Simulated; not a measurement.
# AlC+ (singlet): one geometry, many settings, part 2 of 2

Gaussian basis; the settings change from run to run. Earlier steps stand in the parts before.

### 7 CCSDT(Q)/B on UHF/6-31G*

The input, in.yaml:

```yaml
crystal:
  periodic: [false, false, false]
  atoms:
    - {symbol: Al, position_ang: [0.000000, 0.000000, 0.000000]}
    - {symbol: C, position_ang: [0.000000, 0.000000, 1.955903]}
basis:
  gaussian: {orbitals: "6-31G*"}
total_charge: 1
magnetization: {spin_polarized: true, initial_magnetization: 0}
correlation: {method: ccsdt_q_b, electrons: valence}
```

The run is started by

```
dft run in.yaml --threads 1 --pin off --events-out ev --progress --plain --max-ram 2393MiB
```

Standard output, shortened:

```text
Functional definition: HF
  name "HF"
  cite "Fock, Z. Phys. 61, 126 (1930) doi:10.1007/BF01340294"
  parent pbe
[...]
550 factors; integrals over basis functions are off by at most 1.1e-7 eV
[...]
mean field -7600.34174434 eV, -279.3074074078 hartree, gradient 8.2e-6 eV, S^2 1.648242; 28 other end points of the search recorded, 0 dependent functions left out
determinant -7600.34174434 eV, -279.3074074078 hartree, with singles and doubles -7603.52789075 eV, -279.4244961286 hartree
determinant -7600.21967141 eV, -279.3029213104 hartree, with singles and doubles -7603.64918759 eV, -279.4289537053 hartree
determinant -7599.96030136 eV, -279.2933896367 hartree, with singles and doubles -7603.34006125 eV, -279.4175935219 hartree
determinant -7599.81162050 eV, -279.2879257160 hartree, with singles and doubles -7603.41926901 eV, -279.4205043533 hartree
[...]
determinant -7599.79803565 eV, -279.2874264820 hartree, with singles and doubles -7603.25445278 eV, -279.4144474687 hartree
determinant -7599.69254161 eV, -279.2835496475 hartree, with singles and doubles -7603.85377337 eV, -279.4364720943 hartree
[...]
6 core orbitals not correlated: weight in the atoms' cores, before any rotation towards them, 1.000 or more for the frozen orbitals, at most 0.000 for the correlated occupied ones
reference -7599.69254161 eV, -279.2835496474 hartree; 3, 3 occupied and 25, 25 virtual orbitals, 550 factors
second order -2.90717149 eV of doubles, -0.00000000 eV of singles
cycle   1  -3.44061241 eV  change   -5.3e-1 eV  update   1.1e-1
[...]
cycle  28  -4.95161331 eV  change   -3.2e-7 eV  update   5.3e-7
perturbative correction -0.07984574 eV, -0.0029342768 hartree
WARN: the results are in doubt because among natural orbitals full CI differs from the method by +1.477 eV
Total energy: -7604.72400066 eV, -279.4684523571 hartree
In doubt: among natural orbitals full CI differs from the method by +1.477 eV
```

It took 20 s on 1 thread of Arm Neoverse N1, shared host.

From the report: ⟨S²⟩ of the determinant 1.007 (pure singlet: 0.00); correlation -5.0315 eV; T1 0.056; largest double amplitude 0.53. The determinant is far from a pure spin state, so its energy mixes those of several spin states (harmless only where they are near-degenerate, as at dissociation). The program marks this result as in doubt; its last lines say why.

### 8 CCSD(T) on UHF/aug-cc-pVDZ

The input, in.yaml:

```yaml
crystal:
  periodic: [false, false, false]
  atoms:
    - {symbol: Al, position_ang: [0.000000, 0.000000, 0.000000]}
    - {symbol: C, position_ang: [0.000000, 0.000000, 1.955903]}
basis:
  gaussian: {orbitals: aug-cc-pVDZ}
total_charge: 1
magnetization: {spin_polarized: true, initial_magnetization: 0}
correlation: {method: ccsd_t, electrons: outside_noble_gas}
output: {forces: true}
```

Launched as before.

Standard output, shortened:

```text
Functional definition: HF
  name "HF"
  cite "Fock, Z. Phys. 61, 126 (1930) doi:10.1007/BF01340294"
  parent pbe
[...]
513 factors; integrals over basis functions are off by at most 7.2e-4 eV
[...]
mean field -7600.89434131 eV, -279.3277149720 hartree, gradient 2.3e-6 eV, S^2 1.658421; 30 other end points of the search recorded, 0 dependent functions left out
determinant -7600.89434131 eV, -279.3277149720 hartree, with singles and doubles -7604.14271837 eV, -279.4470906272 hartree
determinant -7600.81780127 eV, -279.3249021773 hartree, with singles and doubles -7604.26368422 eV, -279.4515360401 hartree
determinant -7600.50460977 eV, -279.3133926019 hartree, with singles and doubles -7603.92265876 eV, -279.4390035857 hartree
determinant -7600.35323591 eV, -279.3078297152 hartree, with singles and doubles -7604.17871979 eV, -279.4484136549 hartree
[...]
6 core orbitals not correlated: weight in the atoms' cores, before any rotation towards them, 1.000 or more for the frozen orbitals, at most 0.000 for the correlated occupied ones
reference -7600.29262078 eV, -279.3056021502 hartree; 3, 3 occupied and 41, 41 virtual orbitals, 513 factors
second order -2.91394658 eV of doubles, -0.00000000 eV of singles
cycle   1  -4.16837860 eV  change    9.1e-7 eV  update   4.3e-5
[...]
cycle  10  -4.16836785 eV  change   -2.3e-7 eV  update   5.8e-7
perturbative correction -0.37354791 eV, -0.0137276324 hartree
WARN: the results are in doubt because among natural orbitals full CI differs from the method by +1.257 eV
[...]
Total energy: -7604.83453653 eV, -279.4725144756 hartree
Atom 0 at     0.000000     0.000000     0.000000 Å, force    -0.000001    -0.000000    -0.540082 eV/Å
Atom 1 at     0.000000     0.000000     1.955903 Å, force     0.000001     0.000000     0.540082 eV/Å
Dipole moment:     0.000000     0.000000    -0.612520 e Å
In doubt: among natural orbitals full CI differs from the method by +1.257 eV
```

Wall time 32 s (1 thread of Arm Neoverse N1, shared host).

From the report: ⟨S²⟩ of the determinant 1.014 (pure singlet: 0.00); correlation -4.5419 eV; T1 0.061; largest double amplitude 0.24. The determinant is far from a pure spin state, so its energy mixes those of several spin states (harmless only where they are near-degenerate, as at dissociation). Mind the lines of doubt at the end of the log.

### 9 BCCD(T) on RHF/cc-pVTZ

The input, in.yaml:

```yaml
crystal:
  periodic: [false, false, false]
  atoms:
    - {symbol: Al, position_ang: [0.000000, 0.000000, 0.000000]}
    - {symbol: C, position_ang: [0.000000, 0.000000, 1.955903]}
basis:
  gaussian: {orbitals: cc-pVTZ}
total_charge: 1
magnetization: {spin_polarized: false}
hamiltonian: {pseudopotentials: {relativity: none}}
correlation: {method: bccd_t, electrons: outside_noble_gas}
output: {forces: true}
```

Launched as before.

Standard output, shortened:

```text
Functional definition: HF
  name "HF"
  cite "Fock, Z. Phys. 61, 126 (1930) doi:10.1007/BF01340294"
  parent pbe
[...]
399 factors; integrals over basis functions are off by at most 1.4e-3 eV
[...]
mean field -7599.11994771 eV, -279.2625072097 hartree, gradient 3.7e-6 eV, S^2 0.000000; 12 other end points of the search recorded, 0 dependent functions left out; unrestricted orbitals would lower it
[...]
determinant -7599.11994771 eV, -279.2625072097 hartree, with singles and doubles -7604.31850597 eV, -279.4535507022 hartree
determinant -7599.06684904 eV, -279.2605558698 hartree, with singles and doubles -7604.40528422 eV, -279.4567397442 hartree
determinant -7598.63646493 eV, -279.2447395453 hartree, with singles and doubles -7603.21546700 eV, -279.4130147676 hartree
determinant -7599.11994771 eV, -279.2625072097 hartree, with singles and doubles -7604.30038760 eV, -279.4528848645 hartree
[...]
unrestricted determinant -7601.30848502 eV, -279.3429344725 hartree, S^2 1.6824
6 core orbitals not correlated: weight in the atoms' cores, before any rotation towards them, 1.000 or more for the frozen orbitals, at most 0.000 for the correlated occupied ones
reference -7599.06684904 eV, -279.2605558698 hartree; 3, 3 occupied and 55, 55 virtual orbitals, 399 factors
second order -4.15212566 eV of doubles, -0.00000000 eV of singles
cycle   1  -5.17565196 eV  change    7.7e-2 eV  update   4.0e-2
[...]
cycle  24  -5.18707719 eV  change    4.1e-8 eV  update   6.4e-7
perturbative correction -0.42457683 eV, -0.0156029108 hartree
WARN: the results are in doubt because among natural orbitals full CI differs from the method by -0.121 eV
[...]
Total energy: -7604.67850307 eV, -279.4667803515 hartree
Atom 0 at     0.000000     0.000000     0.000000 Å, force     0.000000    -0.000000    -0.186242 eV/Å
Atom 1 at     0.000000     0.000000     1.955903 Å, force    -0.000000     0.000000     0.186242 eV/Å
Dipole moment:    -0.000001     0.000000    -0.621793 e Å
In doubt: among natural orbitals full CI differs from the method by -0.121 eV
```

Run time: 13 s. Hardware: 1 thread of Arm Neoverse N1, shared host.

From the report: correlation -5.6117 eV; largest double amplitude 0.23. Mind the lines of doubt at the end of the log.

### 10 BCCD(T)/6-31++G**

The input, in.yaml:

```yaml
crystal:
  periodic: [false, false, false]
  atoms:
    - {symbol: Al, position_ang: [0.000000, 0.000000, 0.000000]}
    - {symbol: C, position_ang: [0.000000, 0.000000, 1.955903]}
basis:
  gaussian: {orbitals: "6-31++G**"}
total_charge: 1
magnetization: {spin_polarized: true, initial_magnetization: 0}
hamiltonian: {xc: {name: r2SCAN}}
correlation: {method: bccd_t, electrons: valence}
```

The command is unchanged.

Standard output, shortened:

```text
Functional definition: r2SCAN
  name "r2SCAN"
  cite "Furness, Kaplan, Ning, Perdew & Sun, J. Phys. Chem. Lett. 11, 8208 (2020) doi:10.1021/acs.jpclett.0c02405"
  cite "Furness, Kaplan, Ning, Perdew & Sun, J. Phys. Chem. Lett. 11, 9248 (2020) doi:10.1021/acs.jpclett.0c03077"
  parent r2scan
[...]
348 factors; integrals over basis functions are off by at most 1.1e-3 eV
[...]
mean field -7617.25003985 eV, -279.9287758068 hartree, gradient 1.4e-6 eV, S^2 1.353821; 18 other end points of the search recorded, 0 dependent functions left out
6 core orbitals not correlated: weight in the atoms' cores, before any rotation towards them, 1.000 or more for the frozen orbitals, at most 0.000 for the correlated occupied ones
reference -7599.71560472 eV, -279.2843972013 hartree; 3, 3 occupied and 33, 33 virtual orbitals, 348 factors
second order -3.06682720 eV of doubles, -0.21530403 eV of singles
cycle   1  -3.46562017 eV  change   -1.8e-1 eV  update   9.0e-2
[...]
cycle  29  -4.08523144 eV  change   -2.7e-6 eV  update   6.8e-7
perturbative correction -0.45154251 eV, -0.0165938810 hartree
WARN: the results are in doubt because among natural orbitals full CI differs from the method by +1.275 eV
Total energy: -7604.25237867 eV, -279.4511205686 hartree
In doubt: among natural orbitals full CI differs from the method by +1.275 eV
```

Wall time 47 s (1 thread of Arm Neoverse N1, shared host).

From the report: ⟨S²⟩ of the determinant 1.354 (pure singlet: 0.00); correlation -4.5368 eV; largest double amplitude 0.24. The determinant is far from a pure spin state, so its energy mixes those of several spin states (harmless only where they are near-degenerate, as at dissociation). The program marks this result as in doubt; its last lines say why.

### 11 The runs in one table

Where basis and cores are those of an earlier FCI/cc-pVDZ run (-7603.9081 eV), and the state is the same kind, the miss against it is given. † marks a result that the program doubts.

| level | correlated | functions | energy (eV) | from FCI (meV) | time |
| --- | --- | --- | --- | --- | --- |
| HF/cc-pVTZ |  | 64 | -7599.1198 |  | 1.4 s |
| CCSD(T) on RHF/cc-pVDZ † | valence | 32 | -7603.6431 | 265.0 | 2.6 s |
| CCSD(T) on UHF/def2-mTZVP (beside a point charge) † | valence | 41 | -7600.4982 |  | 18 s |
| HF/def2-SVPD |  | 44 | -7595.4396 |  | 0.72 s |
| CCSDT(Q)/6-31G* (on PBE0 orbitals) † | valence | 34 | -7604.6686 |  | 36 s |
| CCSDT(Q)/B on UHF/6-31G* † | valence | 34 | -7604.7240 |  | 20 s |
| CCSD(T) on UHF/aug-cc-pVDZ † | outside noble gas | 50 | -7604.8345 |  | 32 s |
| BCCD(T) on RHF/cc-pVTZ † | outside noble gas | 64 | -7604.6785 |  | 13 s |
| BCCD(T)/6-31++G** (on r2SCAN orbitals) † | valence | 42 | -7604.2524 |  | 47 s |

### 12 What came out

What follows sums up all 2 parts.

```
quantity                                           value
    runs                                               9
quickest                            HF/def2-SVPD, 0.72 s
 slowest  BCCD(T)/6-31++G** (on r2SCAN orbitals) †, 47 s
```

Total energies in different bases, with other cores or another treatment of relativity can't be set against each other. BCCD(T)/6-31++G** (on r2SCAN orbitals) † took 65 times as long as HF/def2-SVPD; the jobs differ in more than the method.
